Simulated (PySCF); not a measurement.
# methylcyclopentane (C6H12): NMR shifts, electronic excitations and K edges in gas and solvents

Aim: compute the NMR shifts, electronic excitations and K edges of methylcyclopentane (C6H12) (`CC1CCCC1`), and see what a dielectric continuum does where one was used.

The runs use PySCF 2.14.0, with density-fitted response routines of our own; the level of theory stands in each step. All values are computed, except where a source is named. Atoms are numbered from 0 throughout.

**What was measured.**

Pretsch, Buehlmann, Badertscher, Structure Determination of Organic Compounds, 4th ed. (2009) reports, for a solution: 13C shift of C1 against TMS 34.8 ppm; 13C shift of C2, C5 against TMS 34.8 ppm; 13C shift of C3, C4 against TMS 25.4 ppm.

Muller, Mokrushina, Arlt, J. Chem. Eng. Data 57 (2012) 1231, supporting information reports: dipole moment (phase not stated) 0 D.

The results are compared with them further down.

### Step 1. The molecule as given

18 atoms, charge 0, multiplicity 1; geometry from: GFN2-xTB.

Bonds of the start (Å): C0–C1 1.52, C1–C2 1.54, C2–C3 1.54, C3–C4 1.53, C4–C5 1.52, C5–C1 1.53, C0–H6 1.09, C0–H7 1.09, C0–H8 1.09, C1–H9 1.09, C2–H10 1.09, C2–H11 1.09, C3–H12 1.09, C3–H13 1.09, C4–H14 1.09, C4–H15 1.09, C5–H16 1.09, C5–H17 1.09.

### Step 2. Relaxing the molecule at PBE0-D3(BJ)/def2-SVP

The job: settings as JSON, then the geometry in Å.

```
{"job": {"xc": "PBE0", "basis": "def2-SVP", "d3": "d3bj", "grid": 1, "kind": "geom"}, "charge": 0, "multiplicity": 1}
C      2.075468     0.353001    -0.267025
C      0.742729     0.034175     0.396219
C     -0.294548     1.168239     0.258664
C     -1.629259     0.498591    -0.111302
C     -1.412341    -0.992309     0.148966
C      0.054763    -1.192721    -0.211167
H      2.530617     1.230803     0.186368
H      1.936112     0.546463    -1.328683
H      2.761511    -0.484634    -0.158015
H      0.921696    -0.158844     1.458779
H     -0.381178     1.723557     1.192307
H      0.010843     1.873307    -0.514560
H     -1.847554     0.654841    -1.168616
H     -2.463717     0.898045     0.464136
H     -1.567937    -1.216201     1.205881
H     -2.082094    -1.619743    -0.438302
H      0.173910    -1.182273    -1.296388
H      0.462220    -2.127981     0.171081
```

Command:

```console
$ OMP_NUM_THREADS=1 python probes_run.py task.json out
```

One launch serves the whole session: the jobs run in the order shown.

What it wrote:

```text
step   0  E = -235.42504782  max force = 0.012284
step   1  E = -235.42673262  max force = 0.001984
step   2  E = -235.42676409  max force = 0.000339
step   3  E = -235.42677369  max force = 0.000561
step   4  E = -235.42678858  max force = 0.000983
step   5  E = -235.42679880  max force = 0.000982
step   6  E = -235.42680808  max force = 0.000642
step   7  E = -235.42681998  max force = 0.000655
step   8  E = -235.42684093  max force = 0.001266
step   9  E = -235.42687225  max force = 0.001518
step  10  E = -235.42692735  max force = 0.001454
step  11  E = -235.42703907  max force = 0.001049
step  12  E = -235.42713068  max force = 0.001020
step  13  E = -235.42717950  max force = 0.001154
step  14  E = -235.42719682  max force = 0.000605
step  15  E = -235.42721527  max force = 0.000407
step  16  E = -235.42723702  max force = 0.000317
step  17  E = -235.42724233  max force = 0.000300
optimisation converged
```

Wall time 5.7 min (1 thread, shared host).

Step by step:

| step | energy from step 0 (eV) | largest force component (eV/Å) |
| --- | --- | --- |
| 0 | 0.0000 | 0.6317 |
| 1 | -0.0458 | 0.1020 |
| 2 | -0.0467 | 0.0174 |
| 3 | -0.0470 | 0.0288 |
| 4 | -0.0474 | 0.0505 |
| 5 | -0.0476 | 0.0505 |
| 6 | -0.0479 | 0.0330 |
| 7 | -0.0482 | 0.0337 |
| 8 | -0.0488 | 0.0651 |
| 9 | -0.0496 | 0.0781 |
| 10 | -0.0511 | 0.0748 |
| 11 | -0.0542 | 0.0539 |
| 12 | -0.0567 | 0.0525 |
| 13 | -0.0580 | 0.0593 |
| 14 | -0.0585 | 0.0311 |
| 15 | -0.0590 | 0.0209 |
| 16 | -0.0596 | 0.0163 |
| 17 | -0.0597 | 0.0154 |

Distances of close pairs at the start and the end, largest changes first:

| bond | before (Å) | after (Å) | change (Å) |
| --- | --- | --- | --- |
| C3–C4 | 1.529 | 1.549 | +0.020 |
| C0–H7 | 1.088 | 1.103 | +0.015 |
| C2–H11 | 1.090 | 1.105 | +0.015 |
| C0–H6 | 1.088 | 1.101 | +0.014 |
| C5–H16 | 1.092 | 1.105 | +0.013 |
| C0–H8 | 1.088 | 1.101 | +0.013 |
| C1–C2 | 1.543 | 1.530 | -0.013 |
| C1–H9 | 1.095 | 1.107 | +0.013 |

The next job starts from the end point, and lists it.

| at the end point | value |
| --- | --- |
| rotational constants (GHz, main isotopes) | 6.283, 2.940, 2.220 |
| dipole moment (D) | 0.08 |

### Step 3. NMR shieldings: PBE0/pcSseg-1 in chloroform

The job: settings as JSON, then the geometry in Å.

```
{"job": {"kind": "nmr", "xc": "PBE0", "basis": "pcSseg-1", "solvent": "chloroform", "pop": true}, "charge": 0, "multiplicity": 1}
C      2.024314     0.546398    -0.179672
C      0.640640     0.119889     0.271952
C     -0.478647     1.112486    -0.049553
C     -1.779571     0.314347     0.125587
C     -1.379586    -1.174155    -0.029234
C      0.114120    -1.164033    -0.370555
H      2.334845     1.487519     0.300663
H      2.047151     0.706239    -1.270876
H      2.781191    -0.216608     0.060677
H      0.654785    -0.033600     1.368596
H     -0.439222     2.021886     0.570276
H     -0.367039     1.437546    -1.099342
H     -2.544792     0.619001    -0.604189
H     -2.215805     0.494161     1.120385
H     -1.546188    -1.713810     0.916382
H     -1.977320    -1.695545    -0.791933
H      0.260133    -1.098008    -1.463914
H      0.643894    -2.067973    -0.030905
```

Method: GIAO PBE0/pcSseg-1 NMR shielding, non-relativistic, IEF-PCM chloroform.

What it wrote:

```text
coarse grid: 13960 points
cycle   1  E = -235.4651642992  dE =  4.768e-01  |g| = 3.953e-01  |ddm| = 3.550e+00
cycle   2  E = -235.4530208857  dE =  1.214e-02  |g| = 4.643e-01  |ddm| = 7.770e-01
cycle   3  E = -235.5098626687  dE = -5.684e-02  |g| = 3.553e-02  |ddm| = 4.352e-01
cycle   4  E = -235.5100720707  dE = -2.094e-04  |g| = 1.676e-02  |ddm| = 4.172e-02
cycle   5  E = -235.5101344432  dE = -6.237e-05  |g| = 3.887e-03  |ddm| = 1.487e-02
cycle   6  E = -235.5101379996  dE = -3.556e-06  |g| = 2.730e-04  |ddm| = 3.134e-03
final grid: 131712 points
cycle   7  E = -235.5476746729  dE = -3.905e-05  |g| = 8.219e-03  |ddm| = 3.091e-02
cycle   8  E = -235.5476664170  dE =  8.256e-06  |g| = 1.009e-02  |ddm| = 1.612e-02
cycle   9  E = -235.5476927305  dE = -2.631e-05  |g| = 5.095e-04  |ddm| = 8.906e-03
cycle  10  E = -235.5476927814  dE = -5.091e-08  |g| = 1.823e-04  |ddm| = 5.264e-04
cycle  11  E = -235.5476927891  dE = -7.715e-09  |g| = 3.099e-05  |ddm| = 1.543e-04
cycle  12  E = -235.5476927893  dE = -2.212e-10  |g| = 4.165e-06  |ddm| = 3.187e-05
converged SCF energy = -235.5476927893

GIAO shielding tensors (ppm)
atom      isotropic    diamagn.    paramagn.     s11        s22        s33       span
  0 C      164.635     244.717     -80.082    147.790    159.111    187.005     39.215
  1 C      146.160     247.047    -100.887    125.923    152.468    160.089     34.165
  2 C      147.206     247.931    -100.725    121.212    148.272    172.133     50.921
  3 C      159.337     246.954     -87.617    130.058    171.475    176.477     46.418
  4 C      158.553     247.071     -88.519    129.992    170.123    175.543     45.551
  5 C      146.605     248.001    -101.396    121.718    147.402    170.694     48.976
  6 H       29.991      28.634       1.357     25.297     27.547     37.130     11.833
  7 H       30.687      29.443       1.245     26.943     28.693     36.426      9.483
  8 H       29.985      28.634       1.351     25.297     27.536     37.123     11.827
  9 H       29.806      32.392      -2.587     26.067     28.378     34.972      8.906
 10 H       29.653      30.795      -1.142     25.149     27.841     35.970     10.821
 11 H       30.404      31.551      -1.147     25.817     29.627     35.768      9.950
 12 H       29.637      29.270       0.367     24.747     27.370     36.793     12.046
 13 H       29.671      29.746      -0.075     24.553     27.639     36.820     12.267
 14 H       29.698      29.917      -0.220     24.607     27.679     36.807     12.200
 15 H       29.625      29.200       0.425     24.806     27.267     36.802     11.996
 16 H       30.427      31.545      -1.118     26.028     29.500     35.753      9.725
 17 H       29.683      30.814      -1.130     25.210     27.796     36.044     10.834
```

Wall time 54 s (1 thread, shared host).

The references, computed at this level on geometries of the same kind, shield at (ppm): 1H TMS 31.25, 13C TMS 185.2. Their shielding less the atom's gives the shift. The references are single molecules in the same continuum. Atoms listed in one row are averaged.

| atoms | environment | σ (ppm) | δ (ppm) | measured |
| --- | --- | --- | --- | --- |
| C1 | sp3 CH in a ring | 146.2 | 39.0 | 34.8 |
| C2, C5 | sp3 CH2 in a ring | 146.9 | 38.3 | 34.8 |
| C3, C4 | sp3 CH2 in a ring | 158.9 | 26.2 | 25.4 |
| C0 | methyl carbon | 164.6 | 20.5 | – |
| H12, H15 | hydrogen on an sp3 CH2 in a ring | 29.63 | 1.62 | – |
| H10, H17 | hydrogen on an sp3 CH2 in a ring | 29.67 | 1.58 | – |
| H13, H14 | hydrogen on an sp3 CH2 in a ring | 29.68 | 1.56 | – |
| H9 | hydrogen on an sp3 CH in a ring | 29.81 | 1.44 | – |
| H6, H7, H8 | hydrogen on a methyl carbon | 30.22 | 1.03 | – |
| H11, H16 | hydrogen on an sp3 CH2 in a ring | 30.42 | 0.83 | – |

Measured values: solution, not stated per compound (mostly CDCl3 or CCl4); Pretsch, Buehlmann, Badertscher, Structure Determination of Organic Compounds, 4th ed. (2009), against TMS.

The run also stored atomic charges by several schemes (e):

| atoms | Mulliken | IAO | Hirshfeld | ESP fit |
| --- | --- | --- | --- | --- |
| C0 | -0.20 | -0.41 | -0.12 | -0.75 |
| C1 | -0.38 | -0.09 | -0.02 | 0.43 |
| C2, C5 | -0.18 | -0.26 | -0.07 | -0.13 |
| C3, C4 | -0.23 | -0.26 | -0.07 | -0.08 |

Mayer bond orders: C0–C1 1.05, C1–C2 1.00, C2–C3 1.04, C3–C4 1.02, C4–C5 1.04, C5–C1 0.99.

Ring of atoms C1, C2, C3, C4, C5: NICS(0) -5.3, NICS(1) -4.0, NICS(1)zz -3.5 ppm (means of both faces).

### Step 4. Nuclear shieldings: PBE0/pcSseg-1 in water

The job, as its differences from that of step 3:

```diff
@@ -1,2 +1,2 @@
-{"job": {"kind": "nmr", "xc": "PBE0", "basis": "pcSseg-1", "solvent": "chloroform", "pop": true}, "charge": 0, "multiplicity": 1}
+{"job": {"kind": "nmr", "xc": "PBE0", "basis": "pcSseg-1", "solvent": "water", "pop": false}, "charge": 0, "multiplicity": 1}
 C      2.024314     0.546398    -0.179672
```

With the program's defaults for keys left out, this is: GIAO PBE0/pcSseg-1 NMR shielding, non-relativistic, IEF-PCM water.

What it wrote:

```text
coarse grid: 13960 points
cycle   1  E = -235.4658969093  dE =  4.761e-01  |g| = 3.932e-01  |ddm| = 3.550e+00
cycle   2  E = -235.4551566815  dE =  1.074e-02  |g| = 4.564e-01  |ddm| = 7.634e-01
cycle   3  E = -235.5101544133  dE = -5.500e-02  |g| = 3.376e-02  |ddm| = 4.219e-01
cycle   4  E = -235.5103401307  dE = -1.857e-04  |g| = 1.634e-02  |ddm| = 3.883e-02
cycle   5  E = -235.5103994492  dE = -5.932e-05  |g| = 3.763e-03  |ddm| = 1.431e-02
cycle   6  E = -235.5104027849  dE = -3.336e-06  |g| = 2.443e-04  |ddm| = 2.956e-03
final grid: 131712 points
cycle   7  E = -235.5479361958  dE = -3.925e-05  |g| = 8.174e-03  |ddm| = 3.092e-02
cycle   8  E = -235.5479286101  dE =  7.586e-06  |g| = 9.919e-03  |ddm| = 1.586e-02
cycle   9  E = -235.5479541004  dE = -2.549e-05  |g| = 4.818e-04  |ddm| = 8.640e-03
cycle  10  E = -235.5479541452  dE = -4.486e-08  |g| = 1.805e-04  |ddm| = 4.894e-04
cycle  11  E = -235.5479541528  dE = -7.592e-09  |g| = 3.001e-05  |ddm| = 1.534e-04
cycle  12  E = -235.5479541530  dE = -2.070e-10  |g| = 3.743e-06  |ddm| = 3.019e-05
converged SCF energy = -235.5479541530

GIAO shielding tensors (ppm)
atom      isotropic    diamagn.    paramagn.     s11        s22        s33       span
  0 C      164.886     244.859     -79.973    148.053    159.301    187.305     39.252
  1 C      146.235     246.998    -100.764    125.882    152.605    160.216     34.334
  2 C      147.377     248.020    -100.643    121.306    148.475    172.351     51.045
  3 C      159.502     247.044     -87.542    130.161    171.643    176.702     46.541
  4 C      158.720     247.161     -88.441    130.096    170.306    175.760     45.664
  5 C      146.776     248.088    -101.311    121.814    147.603    170.911     49.097
  6 H       29.989      28.644       1.345     25.285     27.542     37.139     11.855
  7 H       30.676      29.452       1.224     26.921     28.683     36.423      9.501
  8 H       29.982      28.644       1.339     25.284     27.531     37.133     11.849
  9 H       29.788      32.383      -2.594     26.040     28.360     34.965      8.925
 10 H       29.649      30.800      -1.151     25.136     27.833     35.977     10.841
 11 H       30.393      31.556      -1.163     25.803     29.610     35.764      9.961
 12 H       29.635      29.275       0.360     24.737     27.364     36.802     12.065
 13 H       29.663      29.749      -0.086     24.540     27.625     36.824     12.284
 14 H       29.689      29.920      -0.232     24.594     27.662     36.810     12.216
 15 H       29.624      29.205       0.419     24.796     27.263     36.812     12.016
 16 H       30.416      31.551      -1.135     26.013     29.483     35.750      9.737
 17 H       29.678      30.816      -1.138     25.196     27.788     36.050     10.854
```

Run time: 48 s. Hardware: 1 thread, shared host.

Key values: δ C1 39.3, C2 38.4, C3 26.4, C0 20.6, H12 1.61, H10 1.58 ppm (means over like atoms).

### Step 5. NMR shieldings: WP04/pcSseg-1 in chloroform

The job, as its differences from that of step 4:

```diff
@@ -1,2 +1,2 @@
-{"job": {"kind": "nmr", "xc": "PBE0", "basis": "pcSseg-1", "solvent": "water", "pop": false}, "charge": 0, "multiplicity": 1}
+{"job": {"kind": "nmr", "xc": "WP04", "basis": "pcSseg-1", "solvent": "chloroform", "pop": false}, "charge": 0, "multiplicity": 1}
 C      2.024314     0.546398    -0.179672
```

With the program's defaults for keys left out, this is: GIAO WP04/pcSseg-1 NMR shielding, non-relativistic, IEF-PCM chloroform.

What it wrote:

```text
coarse grid: 13960 points
cycle   1  E = -241.9517636733  dE =  3.199e-01  |g| = 6.735e-01  |ddm| = 3.695e+00
cycle   2  E = -241.8650060342  dE =  8.676e-02  |g| = 8.845e-01  |ddm| = 1.344e+00
cycle   3  E = -242.0754740579  dE = -2.105e-01  |g| = 6.734e-02  |ddm| = 8.378e-01
cycle   4  E = -242.0763091698  dE = -8.351e-04  |g| = 2.740e-02  |ddm| = 7.750e-02
cycle   5  E = -242.0764760743  dE = -1.669e-04  |g| = 6.663e-03  |ddm| = 2.243e-02
cycle   6  E = -242.0764865562  dE = -1.048e-05  |g| = 5.195e-04  |ddm| = 5.366e-03
cycle   7  E = -242.0764866168  dE = -6.065e-08  |g| = 1.892e-04  |ddm| = 6.305e-04
final grid: 131712 points
cycle   8  E = -242.1344902821  dE = -7.172e-05  |g| = 8.669e-03  |ddm| = 3.874e-02
cycle   9  E = -242.1344752897  dE =  1.499e-05  |g| = 1.157e-02  |ddm| = 1.691e-02
cycle  10  E = -242.1345102403  dE = -3.495e-05  |g| = 5.939e-04  |ddm| = 9.871e-03
cycle  11  E = -242.1345103035  dE = -6.321e-08  |g| = 2.689e-04  |ddm| = 6.740e-04
cycle  12  E = -242.1345103200  dE = -1.655e-08  |g| = 5.073e-05  |ddm| = 2.136e-04
cycle  13  E = -242.1345103206  dE = -6.036e-10  |g| = 3.911e-06  |ddm| = 4.596e-05
converged SCF energy = -242.1345103206

GIAO shielding tensors (ppm)
atom      isotropic    diamagn.    paramagn.     s11        s22        s33       span
  0 C      151.560     246.114     -94.554    136.187    145.699    172.794     36.607
  1 C      131.730     249.710    -117.980    110.310    139.275    145.606     35.296
  2 C      134.291     250.669    -116.378    108.481    136.101    158.292     49.810
  3 C      144.433     249.344    -104.910    116.057    154.810    162.432     46.375
  4 C      143.780     249.422    -105.641    116.000    153.924    161.417     45.418
  5 C      133.826     250.693    -116.867    108.982    135.497    157.000     48.018
  6 H       30.375      29.157       1.218     26.134     28.125     36.867     10.733
  7 H       30.917      30.482       0.435     27.451     29.104     36.196      8.745
  8 H       30.372      29.146       1.226     26.134     28.117     36.865     10.730
  9 H       30.154      33.897      -3.742     26.747     29.038     34.678      7.931
 10 H       30.055      31.540      -1.485     25.919     28.437     35.809      9.890
 11 H       30.642      32.907      -2.264     26.468     29.932     35.527      9.058
 12 H       30.029      29.579       0.450     25.656     27.921     36.508     10.852
 13 H       30.059      30.368      -0.309     25.499     28.168     36.510     11.011
 14 H       30.085      30.621      -0.537     25.554     28.204     36.496     10.941
 15 H       30.021      29.425       0.596     25.709     27.833     36.521     10.812
 16 H       30.664      32.910      -2.246     26.664     29.807     35.520      8.855
 17 H       30.085      31.518      -1.433     25.982     28.393     35.880      9.898
```

Wall time 45 s (1 thread, shared host).

This run: δ C1 41.4, C2 39.1, C3 29.0, C0 21.6, H12 1.52, H10 1.48 ppm (means over like atoms).

### Step 6. NMR shieldings: wB97X-D/pcSseg-1 in chloroform

The job, as its differences from that of step 5:

```diff
@@ -1,2 +1,2 @@
-{"job": {"kind": "nmr", "xc": "WP04", "basis": "pcSseg-1", "solvent": "chloroform", "pop": false}, "charge": 0, "multiplicity": 1}
+{"job": {"kind": "nmr", "xc": "wB97X-D", "basis": "pcSseg-1", "solvent": "chloroform", "pop": false}, "charge": 0, "multiplicity": 1}
 C      2.024314     0.546398    -0.179672
```

With the program's defaults for keys left out, this is: GIAO wB97X-D/pcSseg-1 NMR shielding, non-relativistic, IEF-PCM chloroform.

What it wrote:

```text
coarse grid: 13960 points
cycle   1  E = -235.7032103039  dE =  7.682e-01  |g| = 2.435e-01  |ddm| = 3.536e+00
cycle   2  E = -235.7150014571  dE = -1.179e-02  |g| = 1.606e-01  |ddm| = 3.494e-01
cycle   3  E = -235.7213982716  dE = -6.397e-03  |g| = 2.914e-02  |ddm| = 1.435e-01
cycle   4  E = -235.7216205277  dE = -2.223e-04  |g| = 8.082e-03  |ddm| = 3.459e-02
cycle   5  E = -235.7216354318  dE = -1.490e-05  |g| = 1.591e-03  |ddm| = 7.497e-03
cycle   6  E = -235.7216361317  dE = -6.999e-07  |g| = 2.321e-04  |ddm| = 2.266e-03
final grid: 131712 points
cycle   7  E = -235.7631120494  dE = -2.302e-04  |g| = 3.968e-03  |ddm| = 4.998e-02
cycle   8  E = -235.7631163043  dE = -4.255e-06  |g| = 2.610e-03  |ddm| = 1.051e-02
cycle   9  E = -235.7631178485  dE = -1.544e-06  |g| = 5.331e-04  |ddm| = 2.329e-03
cycle  10  E = -235.7631179587  dE = -1.103e-07  |g| = 1.276e-04  |ddm| = 1.305e-03
cycle  11  E = -235.7631179631  dE = -4.357e-09  |g| = 4.112e-05  |ddm| = 1.905e-04
cycle  12  E = -235.7631179636  dE = -5.460e-10  |g| = 5.904e-06  |ddm| = 7.995e-05
converged SCF energy = -235.7631179636

GIAO shielding tensors (ppm)
atom      isotropic    diamagn.    paramagn.     s11        s22        s33       span
  0 C      164.631     244.567     -79.936    148.257    159.158    186.477     38.220
  1 C      146.993     247.147    -100.154    126.621    153.320    161.037     34.415
  2 C      147.787     248.219    -100.432    121.880    148.960    172.521     50.642
  3 C      159.788     247.065     -87.277    130.874    171.777    176.713     45.839
  4 C      159.016     247.162     -88.147    130.823    170.437    175.787     44.965
  5 C      147.216     248.275    -101.059    122.392    148.150    171.105     48.712
  6 H       30.126      28.734       1.392     25.447     27.689     37.241     11.794
  7 H       30.778      29.604       1.174     27.000     28.822     36.512      9.513
  8 H       30.120      28.730       1.390     25.447     27.678     37.234     11.787
  9 H       29.990      32.621      -2.631     26.264     28.582     35.124      8.859
 10 H       29.800      30.929      -1.130     25.279     27.985     36.135     10.856
 11 H       30.528      31.819      -1.291     25.960     29.730     35.893      9.933
 12 H       29.785      29.353       0.432     24.920     27.485     36.949     12.029
 13 H       29.821      29.878      -0.057     24.745     27.758     36.960     12.215
 14 H       29.851      30.065      -0.213     24.806     27.804     36.943     12.137
 15 H       29.775      29.264       0.511     24.976     27.386     36.963     11.987
 16 H       30.550      31.811      -1.261     26.165     29.603     35.882      9.717
 17 H       29.832      30.947      -1.114     25.341     27.945     36.211     10.869
```

It took 58 s on 1 thread, shared host.

This run: δ C1 38.3, C2 37.8, C3 25.9, C0 20.6, H12 1.58, H10 1.54 ppm (means over like atoms).

[end of part 1 of 2]
